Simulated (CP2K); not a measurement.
# C3H4 (cyclopropene) at PM6

Aim: the vertical electron affinity of C3H4 (cyclopropene) at PM6, from 2 runs. 

Program for the calculation: CP2K 2026.2.

3 further runs of the same task are left out: 2 that didn't finish, 1 set aside as unsound or not needed.

**Experimental background.**

NIST CCCBDB quotes, for the gas: dipole moment 0.45 D.

The runs below are set against these values where they give the same quantity.

## Step 1: The molecule

The species is C3H4 (7 atoms), meant as a singlet with charge 0. As SMILES, `C1=CC1`. The shape is that of a PBE0-D4/def2-TZVP optimisation.

Bond lengths: C1–C2 1.287 Å, C1–C3 1.498 Å, C2–C3 1.498 Å, C1–H4 1.076 Å, C2–H5 1.076 Å, C3–H6 1.091 Å, C3–H7 1.091 Å. Some angles: C1–C2–C3 64.6°, C2–C1–C3 64.6°, C1–C3–C2 50.9°, C1–C2–H5 149.8°, C3–C2–H5 145.6°, C2–C1–H4 149.8°, C3–C1–H4 145.6°, C1–C3–H6 119.6°, C1–C3–H7 119.6°, C2–C3–H6 119.6°.

## Step 2: The energy at PM6

File calc.inp:

```
&GLOBAL
   PROJECT_NAME calc
   RUN_TYPE ENERGY
   PRINT_LEVEL MEDIUM
&END GLOBAL
&FORCE_EVAL
   METHOD QS
   &DFT
      CHARGE 0
      MULTIPLICITY 1
      &QS
         METHOD PM6
         EPS_DEFAULT 1.0E-10
         &SE
            &COULOMB
               CUTOFF [angstrom] 50
               RC_RANGE [angstrom] 0
            &END COULOMB
            &EXCHANGE
               CUTOFF [angstrom] 50
               RC_RANGE [angstrom] 0
            &END EXCHANGE
         &END SE
      &END QS
      &POISSON
         PERIODIC NONE
         POISSON_SOLVER ANALYTIC
      &END POISSON
      &SCF
         SCF_GUESS ATOMIC
         EPS_SCF 1.0E-06
         MAX_SCF 100
         ADDED_MOS 2
         &DIAGONALIZATION
            ALGORITHM STANDARD
         &END DIAGONALIZATION
         &MIXING
            METHOD DIRECT_P_MIXING
            ALPHA 0.4
         &END MIXING
      &END SCF
      &PRINT
         &MOMENTS
            PERIODIC F
            REFERENCE COM
            MAX_MOMENT 1
         &END MOMENTS
         &MO ON
            ENERGIES T
            OCCUPATION_NUMBERS T
            NDIGITS 6
            &EACH
               QS_SCF 0
            &END EACH
            ADD_LAST NUMERIC
         &END MO
         &HIRSHFELD OFF
         &END HIRSHFELD
      &END PRINT
   &END DFT
   &SUBSYS
      &CELL
         ABC [angstrom] 12.7 12.3 12.9
         PERIODIC NONE
      &END CELL
      &COORD
         C      5.920450     5.771270     5.924245
         C      6.887510     6.578240     5.659655
         C      7.013640     5.822990     6.947355
         H      4.977450     5.328280     5.653835
         H      7.343200     7.302400     5.006545
         H      6.842980     6.337820     7.893455
         H      7.722550     4.997600     7.021305
      &END COORD
   &END SUBSYS
&END FORCE_EVAL
```

The run is started by

```bash
$ OMP_NUM_THREADS=1 cp2k.psmp -i calc.inp > calc.out 2>&1
```

The program printed:

```text
CP2K| version string:                                       CP2K version 2026.2
[...]
 GLOBAL| Method name                                                        CP2K
[...]
 GLOBAL| Run type                                                         ENERGY
[...]
                             - Atoms:                                          7
[...]
                             - Spherical basis functions:                     16
[...]
 Number of electrons:                                                         16
[...]
     1 P_Mix/Diag. 0.40E+00    0.0     0.72840975       -10.5462394909 -1.05E+01
[...]
    14 DIIS/Diag.  0.12E-06    0.0     0.00000029       -15.4032888645 -6.58E-12
  *** SCF run converged in    14 steps ***
  Core-core repulsion energy [eV]:                            792.21614809408663
  Core Hamiltonian energy [eV]:                              -668.89344115438325
  Two-electron integral energy [eV]:                        -1084.93502577242202
  Electronic energy [eV]:                                   -1211.36095404059415
  Total energy [eV]:                                         -419.14480594650763
  Atomic reference energy [eV]:                               421.86147107930441
  Heat of formation [kcal/mol]:                                62.64779120168453
[...]
 SE_DIPOLE| Moment [Debye]          0.13334898      -0.07694481       0.25272490
 SE_DIPOLE| Derivative [a.u.]       0.00000000       0.00000000       0.00000000
 ENERGY| Total FORCE_EVAL ( QS ) energy [hartree]            -15.403288864543327
[...]
```

Run time: 0.2 s. Hardware: 1 thread of Arm Neoverse V2, shared host.

## Step 3: The doublet anion at the same level

File calc.inp:

```
&GLOBAL
  PROJECT_NAME calc
  RUN_TYPE ENERGY
  PRINT_LEVEL MEDIUM
&END

&FORCE_EVAL
  METHOD QUICKSTEP
  &DFT
    CHARGE -1
    MULTIPLICITY 2
    UKS T
    &QS
      METHOD PM6
      EPS_DEFAULT 1.0E-10
      &SE
        &COULOMB
          CUTOFF [angstrom] 50
          RC_RANGE [angstrom] 0
        &END
        &EXCHANGE
          CUTOFF [angstrom] 50
          RC_RANGE [angstrom] 0
        &END
      &END
    &END
    &POISSON
      PERIODIC NONE
      POISSON_SOLVER ANALYTIC
    &END
    &SCF
      SCF_GUESS ATOMIC
      EPS_SCF 1.0E-06
      MAX_SCF 100
      ADDED_MOS 2
      &DIAGONALIZATION
        ALGORITHM STANDARD
      &END
      &MIXING
        METHOD DIRECT_P_MIXING
        ALPHA 0.4
      &END
    &END
    &PRINT
      &MOMENTS
        PERIODIC F
        REFERENCE COM
        MAX_MOMENT 1
      &END
      &MO ON
        ENERGIES T
        OCCUPATION_NUMBERS T
        NDIGITS 6
        &EACH
          QS_SCF 0
        &END
        ADD_LAST NUMERIC
      &END
      &HIRSHFELD OFF
      &END
    &END
  &END
  &SUBSYS
    &CELL
      ABC [angstrom] 12.7 12.3 12.9
      PERIODIC NONE
    &END
    &COORD
      C      5.920450     5.771270     5.924245
      C      6.887510     6.578240     5.659655
      C      7.013640     5.822990     6.947355
      H      4.977450     5.328280     5.653835
      H      7.343200     7.302400     5.006545
      H      6.842980     6.337820     7.893455
      H      7.722550     4.997600     7.021305
    &END
  &END
&END
```

The run is started by

```bash
$ OMP_NUM_THREADS=1 cp2k.psmp -i calc.inp -o calc.out
```

The program printed:

```text
CP2K| version string:                                       CP2K version 2026.2
[...]
 GLOBAL| Method name                                                        CP2K
[...]
 GLOBAL| Run type                                                         ENERGY
[...]
                             - Atoms:                                          7
[...]
                             - Spherical basis functions:                     16
[...]
 Number of electrons:                                                          9
[...]
     1 P_Mix/Diag. 0.40E+00    0.0     0.35828372       -10.6577295910 -1.07E+01
[...]
    14 DIIS/Diag.  0.25E-06    0.0     0.00000085       -15.3795972713 -6.53E-11
  *** SCF run converged in    14 steps ***
  Core-core repulsion energy [eV]:                            792.21614809408663
  Core Hamiltonian energy [eV]:                              -696.70137221149480
  Two-electron integral energy [eV]:                        -1028.02980158213541
  Electronic energy [eV]:                                   -1210.71627300256250
  Total energy [eV]:                                         -418.50012490847593
  Atomic reference energy [eV]:                               421.86147107930441
  Heat of formation [kcal/mol]:                                77.51449029341998
[...]
 SE_DIPOLE| Moment [Debye]         -0.52978476       0.30567301      -1.00403799
 SE_DIPOLE| Derivative [a.u.]       0.00000000       0.00000000       0.00000000
 ENERGY| Total FORCE_EVAL ( QS ) energy [hartree]            -15.379597271295804
[...]
```

Wall time 0.22 s (1 thread of Arm Neoverse V2, shared host).

## Step 4: Summary of results

Level: PM6.

| quantity | value |
| --- | --- |
| singlet C3H4: total energy | -15.40329 Eh |
| singlet C3H4: dipole moment | 0.30 D |
| singlet C3H4: HOMO energy | -10.16 eV |
| singlet C3H4: LUMO energy | 0.98 eV |
| singlet C3H4: HOMO–LUMO gap | 11.14 eV |
| singlet C3H4: heat of formation | 62.6 kcal/mol |
| doublet anion: total energy | -15.37960 Eh |
| doublet anion: HOMO energy (highest over α and β) | 0.30 eV |
| doublet anion: LUMO energy (lowest over α and β) | 9.65 eV |
| doublet anion: heat of formation | 77.5 kcal/mol |
| vertical electron affinity (to the doublet anion) | -0.645 eV |

In words: The anion lies 0.64 eV (14.9 kcal/mol) above the neutral: the electron isn't bound at this level. Experiment gives 0.45 D for the dipole moment (NIST CCCBDB), so the computed value is 0.15 D (34 %) too low. The HOMO (doublet anion) lies at positive energy, 0.30 eV: the electron is unbound at this level or held by a compact basis; values depend on the basis.
